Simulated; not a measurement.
**CH₂Li (doublet): PBE, r2SCAN, PBE0 over a scan of the distance C1–Li2, 6-31G**

How well do these functionals follow the top wave-function level for CH₂Li (doublet) over a scan of the distance C1–Li2?

The runs use an electronic-structure code, Gaussian basis; 6-31G, all electrons in the functionals.

Plan: PBE, r2SCAN, PBE0, at 1.556 Å; 1.716 Å; 1.909 Å; 2.140 Å; 2.340 Å; 2.619 Å; 2.984 Å; 3.586 Å; 4.174 Å; 5.153 Å; 6.407 Å.

51 further runs of the same task are left out: 33 for a known fault of the program, 12 that didn't finish, 6 set aside as unsound or not needed. Runs told in other sessions of the task aren't counted.

## Step 1: The geometry

The geometry derives from a PBE0/def2-TZVP stationary point (not a proven minimum). One bond is set to the value named and the two fragments are kept rigid.

4 atoms, charge 0, spin multiplicity 2.

Atoms are counted from 1 here; the program's logs count them from 0.

Bond lengths: C1–Li2 1.909 Å, C1–H3 1.100 Å, C1–H4 1.100 Å. Angles: Li2–C1–H3 127.2°, Li2–C1–H4 127.2°, H3–C1–H4 105.6°.

No dispersion term is added.

The geometry shown and the zero of energy belong to the point 1.909 Å. The yardstick, FCI, and other wave-function levels (R restricted, U unrestricted, valence and pair active spaces) come from earlier runs.

## Step 2: PBE, 1.556 Å

in.yaml

```yaml
crystal:
  periodic: [false, false, false]
  atoms:
    - {symbol: C, position_ang: [0.000000, 0.000000, 0.451150]}
    - {symbol: Li, position_ang: [0.000000, 0.000000, -1.104850]}
    - {symbol: H, position_ang: [0.000000, 0.876160, 1.116205]}
    - {symbol: H, position_ang: [0.000000, -0.876160, 1.116205]}
basis:
  gaussian: {orbitals: 6-31G}
magnetization: {spin_polarized: true, initial_magnetization: 1}
hamiltonian: {xc: {name: PBE}}
output: {orbitals: {seedname: orbitals}}
```

Run with:

```sh
> dft run in.yaml --threads 1 --pin off --events-out ev --progress --plain --max-ram 2393MiB
```

What it wrote, cut to the lines that bear on the results:

```text
Functional definition: PBE
  name "PBE"
  cite "Perdew, Burke & Ernzerhof, Phys. Rev. Lett. 77, 3865 (1996) doi:10.1103/PhysRevLett.77.3865"
  parent pbe
[...]
317 factors; integrals over basis functions are off by at most 2.6e-4 eV
[...]
mean field -1268.02704976 eV, -46.5991345792 hartree, gradient 1.6e-5 eV, S^2 0.751560; 0 other end points of the search recorded, 0 dependent functions left out
reference -1268.02710175 eV, -46.5991364896 hartree; 6, 5 occupied and 16, 17 virtual orbitals, 317 factors
Total energy: -1268.02710175 eV, -46.5991364896 hartree
```

Wall time 0.54 s (1 thread of AMD EPYC 7B13, shared host).

From the report: ⟨S²⟩ of the determinant 0.752 (pure doublet: 0.75).

## Step 3: PBE, 1.716 Å

in.yaml

```yaml
crystal:
  periodic: [false, false, false]
  atoms:
    - {symbol: C, position_ang: [0.000000, 0.000000, 0.504116]}
    - {symbol: Li, position_ang: [0.000000, 0.000000, -1.211884]}
    - {symbol: H, position_ang: [0.000000, 0.876160, 1.169171]}
    - {symbol: H, position_ang: [0.000000, -0.876160, 1.169171]}
basis:
  gaussian: {orbitals: 6-31G}
magnetization: {spin_polarized: true, initial_magnetization: 1}
hamiltonian: {xc: {name: PBE}}
output: {orbitals: {seedname: orbitals}}
```

Launched as before.

What it wrote, cut to the lines that bear on the results:

```text
Functional definition: PBE
  name "PBE"
  cite "Perdew, Burke & Ernzerhof, Phys. Rev. Lett. 77, 3865 (1996) doi:10.1103/PhysRevLett.77.3865"
  parent pbe
[...]
317 factors; integrals over basis functions are off by at most 2.7e-4 eV
[...]
mean field -1268.74887000 eV, -46.6256609838 hartree, gradient 9.9e-6 eV, S^2 0.751755; 0 other end points of the search recorded, 0 dependent functions left out
reference -1268.74892131 eV, -46.6256628692 hartree; 6, 5 occupied and 16, 17 virtual orbitals, 317 factors
Total energy: -1268.74892131 eV, -46.6256628692 hartree
```

Wall time 0.69 s (1 thread of AMD EPYC 7B13, shared host).

From the report: ⟨S²⟩ of the determinant 0.752 (pure doublet: 0.75).

## Step 4: PBE, 1.909 Å

in.yaml

```yaml
crystal:
  periodic: [false, false, false]
  atoms:
    - {symbol: C, position_ang: [0.000000, 0.000000, 0.568010]}
    - {symbol: Li, position_ang: [0.000000, 0.000000, -1.341005]}
    - {symbol: H, position_ang: [0.000000, 0.876160, 1.233065]}
    - {symbol: H, position_ang: [0.000000, -0.876160, 1.233065]}
basis:
  gaussian: {orbitals: 6-31G}
magnetization: {spin_polarized: true, initial_magnetization: 1}
hamiltonian: {xc: {name: PBE}}
output: {orbitals: {seedname: orbitals}}
```

The command is unchanged.

What it wrote, cut to the lines that bear on the results:

```text
Functional definition: PBE
  name "PBE"
  cite "Perdew, Burke & Ernzerhof, Phys. Rev. Lett. 77, 3865 (1996) doi:10.1103/PhysRevLett.77.3865"
  parent pbe
[...]
317 factors; integrals over basis functions are off by at most 2.7e-4 eV
[...]
mean field -1268.98569088 eV, -46.6343639904 hartree, gradient 4.9e-6 eV, S^2 0.752260; 3 other end points of the search recorded, 0 dependent functions left out
reference -1268.98573888 eV, -46.6343657545 hartree; 6, 5 occupied and 16, 17 virtual orbitals, 317 factors
Total energy: -1268.98573888 eV, -46.6343657545 hartree
```

Run time: 1 s. Hardware: 1 thread of AMD EPYC 7B13, shared host.

From the report: ⟨S²⟩ of the determinant 0.752 (pure doublet: 0.75).

## Step 5: PBE, 2.140 Å

in.yaml

```yaml
crystal:
  periodic: [false, false, false]
  atoms:
    - {symbol: C, position_ang: [0.000000, 0.000000, 0.644474]}
    - {symbol: Li, position_ang: [0.000000, 0.000000, -1.495526]}
    - {symbol: H, position_ang: [0.000000, 0.876160, 1.309529]}
    - {symbol: H, position_ang: [0.000000, -0.876160, 1.309529]}
basis:
  gaussian: {orbitals: 6-31G}
magnetization: {spin_polarized: true, initial_magnetization: 1}
hamiltonian: {xc: {name: PBE}}
output: {orbitals: {seedname: orbitals}}
```

Launched as before.

What it wrote, cut to the lines that bear on the results:

```text
Functional definition: PBE
  name "PBE"
  cite "Perdew, Burke & Ernzerhof, Phys. Rev. Lett. 77, 3865 (1996) doi:10.1103/PhysRevLett.77.3865"
  parent pbe
[...]
317 factors; integrals over basis functions are off by at most 2.7e-4 eV
[...]
mean field -1268.82057385 eV, -46.6282960517 hartree, gradient 4.4e-5 eV, S^2 0.753760; 5 other end points of the search recorded, 0 dependent functions left out
reference -1268.82061932 eV, -46.6282977226 hartree; 6, 5 occupied and 16, 17 virtual orbitals, 317 factors
Total energy: -1268.82061932 eV, -46.6282977226 hartree
```

Wall time 1.1 s (1 thread of AMD EPYC 7B13, shared host).

From the report: ⟨S²⟩ of the determinant 0.754 (pure doublet: 0.75).

From 1.909 Å: +3.8 kcal/mol.

## Step 6: PBE, 2.340 Å

in.yaml

```yaml
crystal:
  periodic: [false, false, false]
  atoms:
    - {symbol: C, position_ang: [0.000000, 0.000000, 0.710681]}
    - {symbol: Li, position_ang: [0.000000, 0.000000, -1.629319]}
    - {symbol: H, position_ang: [0.000000, 0.876160, 1.375736]}
    - {symbol: H, position_ang: [0.000000, -0.876160, 1.375736]}
basis:
  gaussian: {orbitals: 6-31G}
magnetization: {spin_polarized: true, initial_magnetization: 1}
hamiltonian: {xc: {name: PBE}}
output: {orbitals: {seedname: orbitals}}
```

Launched as before.

What it wrote, cut to the lines that bear on the results:

```text
Functional definition: PBE
  name "PBE"
  cite "Perdew, Burke & Ernzerhof, Phys. Rev. Lett. 77, 3865 (1996) doi:10.1103/PhysRevLett.77.3865"
  parent pbe
[...]
317 factors; integrals over basis functions are off by at most 2.8e-4 eV
[...]
mean field -1268.51107733 eV, -46.6169222643 hartree, gradient 1.3e-5 eV, S^2 0.757117; 5 other end points of the search recorded, 0 dependent functions left out
reference -1268.51112039 eV, -46.6169238466 hartree; 6, 5 occupied and 16, 17 virtual orbitals, 317 factors
Total energy: -1268.51112039 eV, -46.6169238466 hartree
```

Run time: 1.2 s. Hardware: 1 thread of AMD EPYC 7B13, shared host.

From the report: ⟨S²⟩ of the determinant 0.757 (pure doublet: 0.75).

From 1.909 Å: +10.9 kcal/mol.

## Step 7: PBE, 2.619 Å

in.yaml

```yaml
crystal:
  periodic: [false, false, false]
  atoms:
    - {symbol: C, position_ang: [0.000000, 0.000000, 0.803040]}
    - {symbol: Li, position_ang: [0.000000, 0.000000, -1.815960]}
    - {symbol: H, position_ang: [0.000000, 0.876160, 1.468095]}
    - {symbol: H, position_ang: [0.000000, -0.876160, 1.468095]}
basis:
  gaussian: {orbitals: 6-31G}
magnetization: {spin_polarized: true, initial_magnetization: 1}
hamiltonian: {xc: {name: PBE}}
output: {orbitals: {seedname: orbitals}}
```

Same command.

What it wrote, cut to the lines that bear on the results:

```text
Functional definition: PBE
  name "PBE"
  cite "Perdew, Burke & Ernzerhof, Phys. Rev. Lett. 77, 3865 (1996) doi:10.1103/PhysRevLett.77.3865"
  parent pbe
[...]
317 factors; integrals over basis functions are off by at most 2.8e-4 eV
[...]
mean field -1268.01190735 eV, -46.5985781058 hartree, gradient 1.1e-5 eV, S^2 0.772590; 8 other end points of the search recorded, 0 dependent functions left out
reference -1268.01194835 eV, -46.5985796125 hartree; 6, 5 occupied and 16, 17 virtual orbitals, 317 factors
Total energy: -1268.01194835 eV, -46.5985796125 hartree
```

It took 1.4 s on 1 thread of AMD EPYC 7B13, shared host.

From the report: ⟨S²⟩ of the determinant 0.773 (pure doublet: 0.75).

From 1.909 Å: +22.5 kcal/mol.

## Step 8: PBE, 2.984 Å

in.yaml

```yaml
crystal:
  periodic: [false, false, false]
  atoms:
    - {symbol: C, position_ang: [0.000000, 0.000000, 0.923868]}
    - {symbol: Li, position_ang: [0.000000, 0.000000, -2.060132]}
    - {symbol: H, position_ang: [0.000000, 0.876160, 1.588923]}
    - {symbol: H, position_ang: [0.000000, -0.876160, 1.588923]}
basis:
  gaussian: {orbitals: 6-31G}
magnetization: {spin_polarized: true, initial_magnetization: 1}
hamiltonian: {xc: {name: PBE}}
output: {orbitals: {seedname: orbitals}}
```

The command is unchanged.

What it wrote, cut to the lines that bear on the results:

```text
Functional definition: PBE
  name "PBE"
  cite "Perdew, Burke & Ernzerhof, Phys. Rev. Lett. 77, 3865 (1996) doi:10.1103/PhysRevLett.77.3865"
  parent pbe
[...]
317 factors; integrals over basis functions are off by at most 2.8e-4 eV
[...]
mean field -1267.41116532 eV, -46.5765012432 hartree, gradient 1.5e-5 eV, S^2 0.881120; 9 other end points of the search recorded, 0 dependent functions left out
reference -1267.41120446 eV, -46.5765026818 hartree; 6, 5 occupied and 16, 17 virtual orbitals, 317 factors
Total energy: -1267.41120446 eV, -46.5765026818 hartree
```

Run time: 1.9 s. Hardware: 1 thread of AMD EPYC 7B13, shared host.

From the report: ⟨S²⟩ of the determinant 0.881 (pure doublet: 0.75).

From 1.909 Å: +36.3 kcal/mol.

## Step 9: PBE, 3.586 Å

in.yaml

```yaml
crystal:
  periodic: [false, false, false]
  atoms:
    - {symbol: C, position_ang: [0.000000, 0.000000, 1.123151]}
    - {symbol: Li, position_ang: [0.000000, 0.000000, -2.462849]}
    - {symbol: H, position_ang: [0.000000, 0.876160, 1.788206]}
    - {symbol: H, position_ang: [0.000000, -0.876160, 1.788206]}
basis:
  gaussian: {orbitals: 6-31G}
magnetization: {spin_polarized: true, initial_magnetization: 1}
hamiltonian: {xc: {name: PBE}}
output: {orbitals: {seedname: orbitals}}
```

Same command.

What it wrote, cut to the lines that bear on the results:

```text
Functional definition: PBE
  name "PBE"
  cite "Perdew, Burke & Ernzerhof, Phys. Rev. Lett. 77, 3865 (1996) doi:10.1103/PhysRevLett.77.3865"
  parent pbe
[...]
317 factors; integrals over basis functions are off by at most 2.9e-4 eV
[...]
mean field -1266.74834958 eV, -46.5521432142 hartree, gradient 3.7e-5 eV, S^2 1.209074; 7 other end points of the search recorded, 0 dependent functions left out
reference -1266.74838859 eV, -46.5521446480 hartree; 6, 5 occupied and 16, 17 virtual orbitals, 317 factors
Total energy: -1266.74838859 eV, -46.5521446480 hartree
```

It took 2.3 s on 1 thread of AMD EPYC 7B13, shared host.

From the report: ⟨S²⟩ of the determinant 1.209 (pure doublet: 0.75).

From 1.909 Å: +51.6 kcal/mol.

## Step 10: PBE, 4.174 Å

in.yaml

```yaml
crystal:
  periodic: [false, false, false]
  atoms:
    - {symbol: C, position_ang: [0.000000, 0.000000, 1.317799]}
    - {symbol: Li, position_ang: [0.000000, 0.000000, -2.856201]}
    - {symbol: H, position_ang: [0.000000, 0.876160, 1.982854]}
    - {symbol: H, position_ang: [0.000000, -0.876160, 1.982854]}
basis:
  gaussian: {orbitals: 6-31G}
magnetization: {spin_polarized: true, initial_magnetization: 1}
hamiltonian: {xc: {name: PBE}}
output: {orbitals: {seedname: orbitals}}
```

The command is unchanged.

What it wrote, cut to the lines that bear on the results:

```text
Functional definition: PBE
  name "PBE"
  cite "Perdew, Burke & Ernzerhof, Phys. Rev. Lett. 77, 3865 (1996) doi:10.1103/PhysRevLett.77.3865"
  parent pbe
[...]
317 factors; integrals over basis functions are off by at most 2.9e-4 eV
[...]
mean field -1266.40900159 eV, -46.5396724056 hartree, gradient 8.2e-5 eV, S^2 1.427192; 7 other end points of the search recorded, 0 dependent functions left out
reference -1266.40904183 eV, -46.5396738842 hartree; 6, 5 occupied and 16, 17 virtual orbitals, 317 factors
Total energy: -1266.40904183 eV, -46.5396738842 hartree
```

Run time: 2.1 s. Hardware: 1 thread of AMD EPYC 7B13, shared host.

From the report: ⟨S²⟩ of the determinant 1.427 (pure doublet: 0.75). The determinant of PBE (⟨S²⟩ 1.43) is far from a pure spin state, so its energy mixes those of several spin states; that is harmless only where they are near-degenerate.

From 1.909 Å: +59.4 kcal/mol.

## Step 11: PBE, 5.153 Å

in.yaml

```yaml
crystal:
  periodic: [false, false, false]
  atoms:
    - {symbol: C, position_ang: [0.000000, 0.000000, 1.641882]}
    - {symbol: Li, position_ang: [0.000000, 0.000000, -3.511118]}
    - {symbol: H, position_ang: [0.000000, 0.876160, 2.306937]}
    - {symbol: H, position_ang: [0.000000, -0.876160, 2.306937]}
basis:
  gaussian: {orbitals: 6-31G}
magnetization: {spin_polarized: true, initial_magnetization: 1}
hamiltonian: {xc: {name: PBE}}
output: {orbitals: {seedname: orbitals}}
```

The command is unchanged.

What it wrote, cut to the lines that bear on the results:

```text
Functional definition: PBE
  name "PBE"
  cite "Perdew, Burke & Ernzerhof, Phys. Rev. Lett. 77, 3865 (1996) doi:10.1103/PhysRevLett.77.3865"
  parent pbe
[...]
317 factors; integrals over basis functions are off by at most 2.9e-4 eV
[...]
mean field -1266.17300233 eV, -46.5309995927 hartree, gradient 2.4e-5 eV, S^2 1.601743; 3 other end points of the search recorded, 0 dependent functions left out
reference -1266.17304237 eV, -46.5310010644 hartree; 6, 5 occupied and 16, 17 virtual orbitals, 317 factors
Total energy: -1266.17304237 eV, -46.5310010644 hartree
```

It took 1.4 s on 1 thread of AMD EPYC 7B13, shared host.

From the report: ⟨S²⟩ of the determinant 1.602 (pure doublet: 0.75). The determinant of PBE (⟨S²⟩ 1.60) is far from a pure spin state, so its energy mixes those of several spin states; that is harmless only where they are near-degenerate.

From 1.909 Å: +64.9 kcal/mol.

## Step 12: PBE, 6.407 Å

in.yaml

```yaml
crystal:
  periodic: [false, false, false]
  atoms:
    - {symbol: C, position_ang: [0.000000, 0.000000, 1.269223]}
    - {symbol: Li, position_ang: [0.000000, 0.000000, -5.137778]}
    - {symbol: H, position_ang: [0.000000, 0.876160, 1.934278]}
    - {symbol: H, position_ang: [0.000000, -0.876160, 1.934278]}
basis:
  gaussian: {orbitals: 6-31G}
magnetization: {spin_polarized: true, initial_magnetization: 1}
hamiltonian: {xc: {name: PBE}}
output: {orbitals: {seedname: orbitals}}
```

Launched as before.

What it wrote, cut to the lines that bear on the results:

```text
Functional definition: PBE
  name "PBE"
  cite "Perdew, Burke & Ernzerhof, Phys. Rev. Lett. 77, 3865 (1996) doi:10.1103/PhysRevLett.77.3865"
  parent pbe
[...]
317 factors; integrals over basis functions are off by at most 2.9e-4 eV
[...]
mean field -1266.08251923 eV, -46.5276744003 hartree, gradient 7.4e-5 eV, S^2 1.681019; 4 other end points of the search recorded, 0 dependent functions left out
reference -1266.08256174 eV, -46.5276759625 hartree; 6, 5 occupied and 16, 17 virtual orbitals, 317 factors
Total energy: -1266.08256174 eV, -46.5276759625 hartree
```

Wall time 1.6 s (1 thread of AMD EPYC 7B13, shared host).

From the report: ⟨S²⟩ of the determinant 1.681 (pure doublet: 0.75). The determinant of PBE (⟨S²⟩ 1.68) is far from a pure spin state, so its energy mixes those of several spin states; that is harmless only where they are near-degenerate.

From 1.909 Å: +66.9 kcal/mol.

## Step 13: r2SCAN, 1.556 Å

in.yaml

```yaml
crystal:
  periodic: [false, false, false]
  atoms:
    - {symbol: C, position_ang: [0.000000, 0.000000, 0.451150]}
    - {symbol: Li, position_ang: [0.000000, 0.000000, -1.104850]}
    - {symbol: H, position_ang: [0.000000, 0.876160, 1.116205]}
    - {symbol: H, position_ang: [0.000000, -0.876160, 1.116205]}
basis:
  gaussian: {orbitals: 6-31G}
magnetization: {spin_polarized: true, initial_magnetization: 1}
hamiltonian: {xc: {name: r2SCAN}}
```

The command is unchanged.

What it wrote, cut to the lines that bear on the results:

```text
Functional definition: r2SCAN
  name "r2SCAN"
  cite "Furness, Kaplan, Ning, Perdew & Sun, J. Phys. Chem. Lett. 11, 8208 (2020) doi:10.1021/acs.jpclett.0c02405"
  cite "Furness, Kaplan, Ning, Perdew & Sun, J. Phys. Chem. Lett. 11, 9248 (2020) doi:10.1021/acs.jpclett.0c03077"
  parent r2scan
[...]
317 factors; integrals over basis functions are off by at most 2.6e-4 eV
[...]
mean field -1269.41414129 eV, -46.6501092528 hartree, gradient 8.0e-6 eV, S^2 0.752773; 0 other end points of the search recorded, 0 dependent functions left out
reference -1269.41417746 eV, -46.6501105820 hartree; 6, 5 occupied and 16, 17 virtual orbitals, 317 factors
Total energy: -1269.41417746 eV, -46.6501105820 hartree
```

Run time: 1.1 s. Hardware: 1 thread of AMD EPYC 7B13, shared host.

From the report: ⟨S²⟩ of the determinant 0.753 (pure doublet: 0.75).

## Step 14: r2SCAN, 1.716 Å

in.yaml

```yaml
crystal:
  periodic: [false, false, false]
  atoms:
    - {symbol: C, position_ang: [0.000000, 0.000000, 0.504116]}
    - {symbol: Li, position_ang: [0.000000, 0.000000, -1.211884]}
    - {symbol: H, position_ang: [0.000000, 0.876160, 1.169171]}
    - {symbol: H, position_ang: [0.000000, -0.876160, 1.169171]}
basis:
  gaussian: {orbitals: 6-31G}
magnetization: {spin_polarized: true, initial_magnetization: 1}
hamiltonian: {xc: {name: r2SCAN}}
```

Launched as before.

What it wrote, cut to the lines that bear on the results:

```text
Functional definition: r2SCAN
  name "r2SCAN"
  cite "Furness, Kaplan, Ning, Perdew & Sun, J. Phys. Chem. Lett. 11, 8208 (2020) doi:10.1021/acs.jpclett.0c02405"
  cite "Furness, Kaplan, Ning, Perdew & Sun, J. Phys. Chem. Lett. 11, 9248 (2020) doi:10.1021/acs.jpclett.0c03077"
  parent r2scan
[...]
317 factors; integrals over basis functions are off by at most 2.7e-4 eV
[...]
mean field -1270.16687916 eV, -46.6777718590 hartree, gradient 2.4e-5 eV, S^2 0.753090; 0 other end points of the search recorded, 0 dependent functions left out
reference -1270.16691184 eV, -46.6777730601 hartree; 6, 5 occupied and 16, 17 virtual orbitals, 317 factors
Total energy: -1270.16691184 eV, -46.6777730601 hartree
```

It took 1.1 s on 1 thread of AMD EPYC 7B13, shared host.

From the report: ⟨S²⟩ of the determinant 0.753 (pure doublet: 0.75).

## Step 15: r2SCAN, 1.909 Å

in.yaml

```yaml
crystal:
  periodic: [false, false, false]
  atoms:
    - {symbol: C, position_ang: [0.000000, 0.000000, 0.568010]}
    - {symbol: Li, position_ang: [0.000000, 0.000000, -1.341005]}
    - {symbol: H, position_ang: [0.000000, 0.876160, 1.233065]}
    - {symbol: H, position_ang: [0.000000, -0.876160, 1.233065]}
basis:
  gaussian: {orbitals: 6-31G}
magnetization: {spin_polarized: true, initial_magnetization: 1}
hamiltonian: {xc: {name: r2SCAN}}
output: {forces: true}
```

Same command.

What it wrote:

```text
Functional definition: r2SCAN
  name "r2SCAN"
  cite "Furness, Kaplan, Ning, Perdew & Sun, J. Phys. Chem. Lett. 11, 8208 (2020) doi:10.1021/acs.jpclett.0c02405"
  cite "Furness, Kaplan, Ning, Perdew & Sun, J. Phys. Chem. Lett. 11, 9248 (2020) doi:10.1021/acs.jpclett.0c03077"
  parent r2scan
  parameter k0 = 0.174
  parameter k1 = 0.065
  parameter a1 = 4.9479
  exchange = r2scan_x(k0 = k0, k1 = k1, a1 = a1)
  correlation = r2scan_c
317 factors; integrals over basis functions are off by at most 2.7e-4 eV
mean field evaluation 1: about -1265.6404 eV, gradient 2.8e1 eV
mean field evaluation 2: about -1244.2186 eV, gradient 4.8e1 eV
mean field evaluation 4: about -1270.4264 eV, gradient 5.4e-1 eV
mean field evaluation 8: about -1270.4240 eV, gradient 8.4e-3 eV
mean field -1270.42404656 eV, -46.6872225869 hartree, gradient 7.3e-5 eV, S^2 0.753951; 0 other end points of the search recorded, 0 dependent functions left out
the calculation of the forces begins
reference -1270.42407530 eV, -46.6872236429 hartree; 6, 5 occupied and 16, 17 virtual orbitals, 317 factors
Total energy: -1270.42407530 eV, -46.6872236429 hartree
Atom 0 at     0.000000     0.000000     0.568010 Å, force     0.000000    -0.000000    -0.002404 eV/Å
Atom 1 at     0.000000     0.000000    -1.341005 Å, force    -0.000000    -0.000000    -0.150399 eV/Å
Atom 2 at     0.000000     0.876160     1.233065 Å, force    -0.000000     0.261378     0.076401 eV/Å
Atom 3 at     0.000000    -0.876160     1.233065 Å, force    -0.000000    -0.261378     0.076401 eV/Å
Dipole moment:    -0.000000    -0.000000    -0.995446 e Å
```

Wall time 1.2 s (1 thread of AMD EPYC 7B13, shared host).

From the report: ⟨S²⟩ of the determinant 0.754 (pure doublet: 0.75).

## Step 16: r2SCAN, 2.140 Å

in.yaml

```yaml
crystal:
  periodic: [false, false, false]
  atoms:
    - {symbol: C, position_ang: [0.000000, 0.000000, 0.644474]}
    - {symbol: Li, position_ang: [0.000000, 0.000000, -1.495526]}
    - {symbol: H, position_ang: [0.000000, 0.876160, 1.309529]}
    - {symbol: H, position_ang: [0.000000, -0.876160, 1.309529]}
basis:
  gaussian: {orbitals: 6-31G}
magnetization: {spin_polarized: true, initial_magnetization: 1}
hamiltonian: {xc: {name: r2SCAN}}
```

The command is unchanged.

What it wrote, cut to the lines that bear on the results:

```text
Functional definition: r2SCAN
  name "r2SCAN"
  cite "Furness, Kaplan, Ning, Perdew & Sun, J. Phys. Chem. Lett. 11, 8208 (2020) doi:10.1021/acs.jpclett.0c02405"
  cite "Furness, Kaplan, Ning, Perdew & Sun, J. Phys. Chem. Lett. 11, 9248 (2020) doi:10.1021/acs.jpclett.0c03077"
  parent r2scan
[...]
317 factors; integrals over basis functions are off by at most 2.7e-4 eV
[...]
mean field -1270.26743349 eV, -46.6814671625 hartree, gradient 9.8e-6 eV, S^2 0.756801; 0 other end points of the search recorded, 0 dependent functions left out
reference -1270.26746006 eV, -46.6814681390 hartree; 6, 5 occupied and 16, 17 virtual orbitals, 317 factors
Total energy: -1270.26746006 eV, -46.6814681390 hartree
```

Run time: 1.1 s. Hardware: 1 thread of AMD EPYC 7B13, shared host.

From the report: ⟨S²⟩ of the determinant 0.757 (pure doublet: 0.75).

From 1.909 Å: +3.6 kcal/mol.

(Continued in part 2 of 3.)
